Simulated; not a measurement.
# CHAl (triplet): correlated methods under varied settings at angle C2–Al1–H3 = 121.9°

Aim: run CHAl (triplet) at one geometry under a spread of methods and options, and see what each costs and gives.

The runs use an electronic-structure code, Gaussian basis; the settings change from run to run.

15 further runs of the same task are left out: 14 that didn't finish, 1 set aside as unsound or not needed.

## Step 1: The geometry

The geometry derives from a PBE0/def2-TZVP stationary point (not a proven minimum). One angle is set to the value named; bond lengths are kept.

3 atoms, charge 0, spin multiplicity 3.

Atoms are counted from 1 here; the program's logs count them from 0.

Bond lengths: Al1–C2 1.916 Å, Al1–H3 1.601 Å. Angles: C2–Al1–H3 121.9°.

## Step 2: MP2 on UHF/6-31G

in.yaml reads:

```yaml
crystal:
  periodic: [false, false, false]
  atoms:
    - {symbol: Al, position_ang: [-0.298972, 0.000000, 0.467721]}
    - {symbol: C, position_ang: [0.631482, 0.000000, -1.207414]}
    - {symbol: H, position_ang: [0.478381, 0.000000, 1.867222]}
basis:
  gaussian: {orbitals: 6-31G}
magnetization: {spin_polarized: true, initial_magnetization: 2}
correlation: {method: mp2, electrons: all}
```

Started as:

```bash
$ dft run in.yaml --threads 1 --pin off --events-out ev --progress --plain --max-ram 2393MiB
```

Standard output:

```text
Functional definition: HF
  name "HF"
  cite "Fock, Z. Phys. 61, 126 (1930) doi:10.1007/BF01340294"
  parent pbe
  exchange = exact_x
  correlation = 0
297 factors; integrals over basis functions are off by at most 1.5e-4 eV
mean field evaluation 1: about -7621.3992 eV, gradient 8.9e0 eV
mean field evaluation 2: about -7621.4016 eV, gradient 8.9e0 eV
mean field evaluation 4: about -7622.3769 eV, gradient 2.0e0 eV
mean field evaluation 8: about -7622.3817 eV, gradient 7.2e-1 eV
mean field evaluation 16: about -7623.7777 eV, gradient 1.3e-5 eV
mean field evaluation 32: about -7622.9561 eV, gradient 4.8e0 eV
mean field evaluation 64: about -7622.0992 eV, gradient 7.3e-2 eV
mean field -7623.77765996 eV, -280.1686614215 hartree, gradient 1.3e-6 eV, S^2 2.832319; 5 other end points of the search recorded, 0 dependent functions left out
reference -7623.77765996 eV, -280.1686614215 hartree; 11, 9 occupied and 13, 15 virtual orbitals, 297 factors
second order -1.60927335 eV of doubles, -0.00000000 eV of singles
Total energy: -7625.38693331 eV, -280.2278011263 hartree
```

Run time: 0.21 s. Hardware: 1 thread of AMD EPYC 9R45, shared host.

From the report: ⟨S²⟩ of the determinant 2.832 (pure triplet: 2.00). The determinant is far from a pure spin state, so its energy mixes those of several spin states (harmless only where they are near-degenerate, as at dissociation).

## Step 3: CCSD on UHF/6-31G

Changes to in.yaml since step 2:

```diff
@@ -9,2 +9,3 @@
 magnetization: {spin_polarized: true, initial_magnetization: 2}
-correlation: {method: mp2, electrons: all}
+correlation: {method: ccsd, electrons: outside_noble_gas}
+output: {forces: true}
```

Launched as before.

Standard output, cut to the lines that bear on the results:

```text
Functional definition: HF
  name "HF"
  cite "Fock, Z. Phys. 61, 126 (1930) doi:10.1007/BF01340294"
  parent pbe
[...]
297 factors; integrals over basis functions are off by at most 1.5e-4 eV
[...]
mean field -7623.77765996 eV, -280.1686614215 hartree, gradient 1.3e-6 eV, S^2 2.832319; 12 other end points of the search recorded, 0 dependent functions left out
determinant -7623.77765996 eV, -280.1686614215 hartree, with singles and doubles -7625.97560393 eV, -280.2494343725 hartree
determinant -7622.79006680 eV, -280.1323680424 hartree, with singles and doubles -7625.69766559 eV, -280.2392203269 hartree
determinant -7622.09972176 eV, -280.1069983298 hartree, with singles and doubles -7624.58567197 eV, -280.1983553152 hartree
determinant -7621.96511499 eV, -280.1020516224 hartree, with singles and doubles -7624.54558388 eV, -280.1968821049 hartree
[...]
6 core orbitals not correlated: weight in the atoms' cores, before any rotation towards them, 1.000 or more for the frozen orbitals, at most 0.000 for the correlated occupied ones
reference -7623.77765996 eV, -280.1686614215 hartree; 5, 3 occupied and 13, 15 virtual orbitals, 297 factors
second order -1.48898000 eV of doubles, -0.00000000 eV of singles
cycle   1  -2.25680345 eV  change   -4.2e-7 eV  update   6.6e-6
[...]
cycle   8  -2.25683264 eV  change   -1.4e-6 eV  update   5.2e-7
WARN: the results are in doubt because among natural orbitals full CI differs from the method by -0.098 eV
[...]
Total energy: -7626.03449260 eV, -280.2515984914 hartree
Atom 0 at    -0.298972     0.000000     0.467721 Å, force    -0.421617    -0.000000     0.201607 eV/Å
Atom 1 at     0.631482     0.000000    -1.207414 Å, force     0.272569     0.000000    -0.596183 eV/Å
Atom 2 at     0.478381     0.000000     1.867222 Å, force     0.149048     0.000000     0.394576 eV/Å
Dipole moment:    -0.234170     0.000000     0.260918 e Å
In doubt: among natural orbitals full CI differs from the method by -0.098 eV
```

Run time: 1.1 s. Hardware: 1 thread of AMD EPYC 9R45, shared host.

From the report: ⟨S²⟩ of the determinant 2.832 (pure triplet: 2.00); correlation -2.2568 eV; T1 0.074; largest double amplitude 0.10. The determinant is far from a pure spin state, so its energy mixes those of several spin states (harmless only where they are near-degenerate, as at dissociation). The program marks this result as in doubt; its last lines say why.

## Step 4: CASCI(6,6)/6-31G

in.yaml reads:

```yaml
crystal:
  periodic: [false, false, false]
  atoms:
    - {symbol: Al, position_ang: [-0.298972, 0.000000, 0.467721]}
    - {symbol: C, position_ang: [0.631482, 0.000000, -1.207414]}
    - {symbol: H, position_ang: [0.478381, 0.000000, 1.867222]}
basis:
  gaussian: {orbitals: 6-31G}
magnetization: {spin_polarized: false, initial_magnetization: 2}
correlation: {active_space: {window: {electrons: 6, orbitals: 6}, fixed_orbitals: true}}
scf: {lower_state_search: light}
```

Launched as before.

Standard output:

```text
Functional definition: HF
  name "HF"
  cite "Fock, Z. Phys. 61, 126 (1930) doi:10.1007/BF01340294"
  parent pbe
  exchange = exact_x
  correlation = 0
297 factors; integrals over basis functions are off by at most 1.5e-4 eV
mean field evaluation 1: about -7621.4375 eV, gradient 1.0e1 eV
mean field evaluation 2: about -7621.4397 eV, gradient 1.0e1 eV
mean field evaluation 4: about -7622.1682 eV, gradient 3.5e0 eV
mean field evaluation 8: about -7622.3995 eV, gradient 2.3e-1 eV
mean field evaluation 16: about -7619.4885 eV, gradient 1.4e1 eV
mean field evaluation 32: about -7621.2152 eV, gradient 1.9e-2 eV
mean field evaluation 64: about -7621.2045 eV, gradient 5.9e-1 eV
mean field evaluation 96: about -7621.1229 eV, gradient 2.7e-2 eV
mean field -7622.40144808 eV, -280.1180865677 hartree, gradient 1.7e-6 eV, S^2 2.000000; 15 other end points of the search recorded, 0 dependent functions left out
reference -7622.40144808 eV, -280.1180865677 hartree; 11, 9 occupied and 13, 15 virtual orbitals, 297 factors
state -7623.47821938 eV, -280.1576571830 hartree
Total energy: -7623.47821938 eV, -280.1576571830 hartree
```

It took 0.27 s on 1 thread of AMD EPYC 9R45, shared host.

From the report: 192 determinants; active occupations 2.00, 1.78, 1.00, 0.99, 0.22, 0.01.

## Step 5: CCSDT on UHF/6-31G

in.yaml reads:

```yaml
crystal:
  periodic: [false, false, false]
  atoms:
    - {symbol: Al, position_ang: [-0.298972, 0.000000, 0.467721]}
    - {symbol: C, position_ang: [0.631482, 0.000000, -1.207414]}
    - {symbol: H, position_ang: [0.478381, 0.000000, 1.867222]}
basis:
  gaussian: {orbitals: 6-31G}
magnetization: {spin_polarized: true, initial_magnetization: 2}
correlation: {method: ccsdt, electrons: outside_noble_gas}
```

Launched as before.

Standard output, cut to the lines that bear on the results:

```text
Functional definition: HF
  name "HF"
  cite "Fock, Z. Phys. 61, 126 (1930) doi:10.1007/BF01340294"
  parent pbe
[...]
514 factors; integrals over basis functions are off by at most 9.2e-8 eV
[...]
mean field -7623.77778244 eV, -280.1686659226 hartree, gradient 1.1e-6 eV, S^2 2.832321; 12 other end points of the search recorded, 0 dependent functions left out
determinant -7623.77778244 eV, -280.1686659226 hartree, with singles and doubles -7625.97572708 eV, -280.2494388983 hartree
determinant -7622.79019361 eV, -280.1323727023 hartree, with singles and doubles -7625.69778466 eV, -280.2392247028 hartree
determinant -7622.09985592 eV, -280.1070032604 hartree, with singles and doubles -7624.58581276 eV, -280.1983604891 hartree
determinant -7621.96525269 eV, -280.1020566828 hartree, with singles and doubles -7624.54573433 eV, -280.1968876338 hartree
[...]
determinant -7623.77778244 eV, -280.1686659226 hartree, with singles and doubles -7626.03458659 eV, -280.2516019454 hartree
determinant -7622.79019361 eV, -280.1323727023 hartree, with singles and doubles -7625.90824555 eV, -280.2469589977 hartree
determinant -7622.42760702 eV, -280.1190478911 hartree, with singles and doubles -7625.96006274 eV, -280.2488632445 hartree
determinant -7622.42760702 eV, -280.1190478911 hartree, with singles and doubles -7625.98218436 eV, -280.2496761989 hartree
6 core orbitals not correlated: weight in the atoms' cores, before any rotation towards them, 1.000 or more for the frozen orbitals, at most 0.000 for the correlated occupied ones
reference -7623.77778244 eV, -280.1686659226 hartree; 5, 3 occupied and 13, 15 virtual orbitals, 514 factors
second order -1.48898875 eV of doubles, -0.00000000 eV of singles
cycle   1  -1.82866481 eV  change   -3.4e-1 eV  update   7.1e-2
[...]
cycle  37  -2.42378959 eV  change    1.3e-7 eV  update   2.1e-7
Total energy: -7626.20157204 eV, -280.2577385473 hartree
```

Wall time 2.1 s (1 thread of AMD EPYC 9R45, shared host).

From the report: ⟨S²⟩ of the determinant 2.832 (pure triplet: 2.00); correlation -2.4238 eV; T1 0.097; largest double amplitude 0.16. The determinant is far from a pure spin state, so its energy mixes those of several spin states (harmless only where they are near-degenerate, as at dissociation).

## Step 6: BCCD(T) on ROHF/6-31G

Changes to in.yaml since step 5:

```diff
@@ -8,3 +8,6 @@
   gaussian: {orbitals: 6-31G}
-magnetization: {spin_polarized: true, initial_magnetization: 2}
-correlation: {method: ccsdt, electrons: outside_noble_gas}
+magnetization: {spin_polarized: false, initial_magnetization: 2}
+hamiltonian: {pseudopotentials: {relativity: none}}
+correlation: {method: bccd_t, electrons: outside_noble_gas}
+accuracy: high
+scf: {lower_state_search: off}
```

Same command.

Standard output, cut to the lines that bear on the results:

```text
Functional definition: HF
  name "HF"
  cite "Fock, Z. Phys. 61, 126 (1930) doi:10.1007/BF01340294"
  parent pbe
[...]
539 factors; integrals over basis functions are off by at most 3.2e-9 eV
[...]
mean field -7622.40155817 eV, -280.1180906136 hartree, gradient 1.8e-8 eV, S^2 2.000000; 0 other end points of the search recorded, 0 dependent functions left out
6 core orbitals not correlated: weight in the atoms' cores, before any rotation towards them, 1.000 or more for the frozen orbitals, at most 0.000 for the correlated occupied ones
reference -7622.40155817 eV, -280.1180906136 hartree; 5, 3 occupied and 13, 15 virtual orbitals, 539 factors
second order -2.55601312 eV of doubles, -0.03529444 eV of singles
cycle   1  -3.10519982 eV  change   -5.1e-1 eV  update   1.1e-1
[...]
cycle  45  -3.59947788 eV  change  -4.4e-10 eV  update  6.5e-10
perturbative correction -0.13608051 eV, -0.0050008666 hartree
Total energy: -7626.13711657 eV, -280.2553698524 hartree
Checks for a lower state left out: stability, starts, cluster_reference, orbital_swaps, neighbouring_geometries, increment
```

Run time: 0.51 s. Hardware: 1 thread of AMD EPYC 9R45, shared host.

From the report: correlation -3.7356 eV; largest double amplitude 0.17.

## Step 7: NEVPT4(SD)(8,5)/6-31G

Changes to in.yaml since step 6:

```diff
@@ -9,5 +9,2 @@
 magnetization: {spin_polarized: false, initial_magnetization: 2}
-hamiltonian: {pseudopotentials: {relativity: none}}
-correlation: {method: bccd_t, electrons: outside_noble_gas}
-accuracy: high
-scf: {lower_state_search: off}
+correlation: {method: fic_nevpt4_sd, electrons: all, active_space: {window: {electrons: 8, orbitals: 5}}}
```

Same command.

Standard output, cut to the lines that bear on the results:

```text
Functional definition: HF
  name "HF"
  cite "Fock, Z. Phys. 61, 126 (1930) doi:10.1007/BF01340294"
  parent pbe
[...]
297 factors; integrals over basis functions are off by at most 1.5e-4 eV
[...]
mean field -7622.40144808 eV, -280.1180865677 hartree, gradient 1.7e-6 eV, S^2 2.000000; 15 other end points of the search recorded, 0 dependent functions left out
reference -7622.40144808 eV, -280.1180865677 hartree; 11, 9 occupied and 13, 15 virtual orbitals, 297 factors
state -7622.40144808 eV, -280.1180865677 hartree
state -7622.40144808 eV, -280.1180865677 hartree; corrected -7625.72144897 eV, -280.2400943501 hartree
state -7622.00800190 eV, -280.1036276871 hartree
state -7622.00800190 eV, -280.1036276871 hartree; corrected -7624.80943988 eV, -280.2065786339 hartree
state -7622.40144808 eV, -280.1180865677 hartree; corrected -7625.72144897 eV, -280.2400943501 hartree
Total energy: -7625.72144897 eV, -280.2400943501 hartree
```

Run time: 0.69 s. Hardware: 1 thread of AMD EPYC 9R45, shared host.

From the report: 8 determinants; active occupations 2.00, 2.00, 2.00, 1.00, 1.00.

## Step 8: BCCD(T) on ROHF/def2-SVP

in.yaml reads:

```yaml
crystal:
  periodic: [false, false, false]
  atoms:
    - {symbol: Al, position_ang: [-0.298972, 0.000000, 0.467721]}
    - {symbol: C, position_ang: [0.631482, 0.000000, -1.207414]}
    - {symbol: H, position_ang: [0.478381, 0.000000, 1.867222]}
basis:
  gaussian: {orbitals: def2-SVP}
magnetization: {spin_polarized: false, initial_magnetization: 2}
correlation: {method: bccd_t, electrons: outside_noble_gas, diis_vectors: 2}
output: {forces: true}
```

Same command.

Standard output, cut to the lines that bear on the results:

```text
Functional definition: HF
  name "HF"
  cite "Fock, Z. Phys. 61, 126 (1930) doi:10.1007/BF01340294"
  parent pbe
[...]
355 factors; integrals over basis functions are off by at most 8.5e-4 eV
[...]
mean field -7620.42306467 eV, -280.0453823184 hartree, gradient 1.9e-6 eV, S^2 2.000000; 18 other end points of the search recorded, 0 dependent functions left out
[...]
determinant -7620.42306467 eV, -280.0453823184 hartree, with singles and doubles -7625.48557346 eV, -280.2314260849 hartree
determinant -7620.13478963 eV, -280.0347884059 hartree, with singles and doubles -7624.71336026 eV, -280.2030477732 hartree
determinant -7620.08401479 eV, -280.0329224651 hartree, with singles and doubles -7625.24079684 eV, -280.2224307100 hartree
determinant -7619.44096569 eV, -280.0092908465 hartree, with singles and doubles -7623.55118599 eV, -280.1603386565 hartree
[...]
unrestricted determinant -7621.87090200 eV, -280.0985893587 hartree, S^2 2.8552
6 core orbitals not correlated: weight in the atoms' cores, before any rotation towards them, 1.000 or more for the frozen orbitals, at most 0.000 for the correlated occupied ones
reference -7620.42306467 eV, -280.0453823184 hartree; 5, 3 occupied and 26, 28 virtual orbitals, 355 factors
second order -3.99196026 eV of doubles, -0.07890390 eV of singles
cycle   1  -5.06777997 eV  change    1.2e-2 eV  update   3.4e-2
[...]
cycle  52  -5.11924651 eV  change    3.3e-7 eV  update   4.4e-7
perturbative correction -0.19883725 eV, -0.0073071343 hartree
[...]
Total energy: -7625.74114843 eV, -280.2408182919 hartree
Atom 0 at    -0.298972     0.000000     0.467721 Å, force     0.300763     0.000000     0.005718 eV/Å
Atom 1 at     0.631482     0.000000    -1.207414 Å, force    -0.138519     0.000000     0.061545 eV/Å
Atom 2 at     0.478381     0.000000     1.867222 Å, force    -0.162244     0.000000    -0.067263 eV/Å
Dipole moment:    -0.303282    -0.000000     0.310688 e Å
```

Wall time 3.3 s (1 thread of AMD EPYC 9R45, shared host).

From the report: correlation -5.3181 eV; largest double amplitude 0.14.

## Step 9: CISD/6-31G

Changes to in.yaml since step 8:

```diff
@@ -7,5 +7,5 @@
 basis:
-  gaussian: {orbitals: def2-SVP}
+  gaussian: {orbitals: 6-31G, fitting: {mean_field: def2-universal-jkfit}}
 magnetization: {spin_polarized: false, initial_magnetization: 2}
-correlation: {method: bccd_t, electrons: outside_noble_gas, diis_vectors: 2}
+correlation: {active_space: {ras: {orbitals: [3, 2, 13], electrons: 8, max_holes: 2, max_particles: 2}, fixed_orbitals: true}}
 output: {forces: true}
```

The command is unchanged.

Standard output, cut to the lines that bear on the results:

```text
Functional definition: HF
  name "HF"
  cite "Fock, Z. Phys. 61, 126 (1930) doi:10.1007/BF01340294"
  parent pbe
[...]
221 factors; integrals over basis functions are off by at most 1.0e-1 eV
[...]
mean field -7622.40120378 eV, -280.1180775899 hartree, gradient 8.7e-6 eV, S^2 2.000000; 15 other end points of the search recorded, 0 dependent functions left out
reference -7622.40120378 eV, -280.1180775899 hartree; 11, 9 occupied and 13, 15 virtual orbitals, 221 factors
state -7625.74471751 eV, -280.2409494530 hartree
[...]
Total energy: -7625.74471751 eV, -280.2409494530 hartree
Atom 0 at    -0.298972     0.000000     0.467721 Å, force    -0.293727     0.000000     0.217046 eV/Å
Atom 1 at     0.631482     0.000000    -1.207414 Å, force     0.217678    -0.000000    -0.584522 eV/Å
Atom 2 at     0.478381     0.000000     1.867222 Å, force     0.076049    -0.000000     0.367475 eV/Å
Dipole moment:    -0.266302    -0.000000     0.303357 e Å
```

Wall time 0.48 s (1 thread of AMD EPYC 9R45, shared host).

From the report: 7,600 determinants.

## Step 10: CISD/6-31G

in.yaml reads:

```yaml
crystal:
  periodic: [false, false, false]
  atoms:
    - {symbol: Al, position_ang: [-0.298972, 0.000000, 0.467721]}
    - {symbol: C, position_ang: [0.631482, 0.000000, -1.207414]}
    - {symbol: H, position_ang: [0.478381, 0.000000, 1.867222]}
basis:
  gaussian: {orbitals: 6-31G}
magnetization: {spin_polarized: false, initial_magnetization: 2}
hamiltonian: {pseudopotentials: {relativity: scalar}}
correlation: {active_space: {ras: {orbitals: [9, 2, 13], electrons: 20, max_holes: 2, max_particles: 2}, fixed_orbitals: true}}
```

The command is unchanged.

Standard output:

```text
Functional definition: HF
  name "HF"
  cite "Fock, Z. Phys. 61, 126 (1930) doi:10.1007/BF01340294"
  parent pbe
  exchange = exact_x
  correlation = 0
297 factors; integrals over basis functions are off by at most 1.5e-4 eV
mean field evaluation 1: about -7632.6213 eV, gradient 9.9e0 eV
mean field evaluation 2: about -7632.6236 eV, gradient 9.9e0 eV
mean field evaluation 4: about -7633.3499 eV, gradient 3.5e0 eV
mean field evaluation 8: about -7633.5795 eV, gradient 2.2e-1 eV
mean field evaluation 16: about -7630.6504 eV, gradient 1.4e1 eV
mean field evaluation 32: about -7632.3952 eV, gradient 1.9e-2 eV
mean field evaluation 64: about -7632.3745 eV, gradient 5.9e-1 eV
mean field evaluation 96: about -7632.2920 eV, gradient 2.7e-2 eV
mean field -7633.58126352 eV, -280.5289372071 hartree, gradient 3.0e-6 eV, S^2 2.000000; 15 other end points of the search recorded, 0 dependent functions left out
reference -7633.58126352 eV, -280.5289372071 hartree; 11, 9 occupied and 13, 15 virtual orbitals, 297 factors
state -7637.01881565 eV, -280.6552649178 hartree
Total energy: -7637.01881565 eV, -280.6552649178 hartree
Relativity: scalar
```

It took 2.7 s on 1 thread of AMD EPYC 9R45, shared host.

From the report: 61,118 determinants.

## Step 11: All runs side by side


```
                      level         correlated  functions  energy (eV)  from FCI (meV)    time
           MP2 on UHF/6-31G                all         24   -7625.3869                  0.21 s
        CCSD on UHF/6-31G †  outside noble gas         24   -7626.0345           182.1   1.1 s
           CASCI(6,6)/6-31G                            24   -7623.4782          2738.4  0.27 s
         CCSDT on UHF/6-31G  outside noble gas         24   -7626.2016            15.1   2.1 s
      BCCD(T) on ROHF/6-31G  outside noble gas         24   -7626.1371                  0.51 s
      NEVPT4(SD)(8,5)/6-31G                all         24   -7625.7214                  0.69 s
   BCCD(T) on ROHF/def2-SVP  outside noble gas         37   -7625.7411                   3.3 s
                 CISD/6-31G  outside noble gas         24   -7625.7447           471.9  0.48 s
CISD/6-31G (relativity set)                all         24   -7637.0188                   2.7 s
```

## Step 12: Results

| quantity | value |
| --- | --- |
| runs | 9 |
| quickest | MP2 on UHF/6-31G, 0.21 s |
| slowest | BCCD(T) on ROHF/def2-SVP, 3.3 s |

In words: Total energies in different bases, with other cores or another treatment of relativity can't be set against each other. BCCD(T) on ROHF/def2-SVP took 16 times as long as MP2 on UHF/6-31G; the jobs differ in more than the method. Among the correlated runs with a miss given, it spans +15 to +472 meV. Hartree-Fock, CASSCF and CASCI lack dynamic correlation by design.
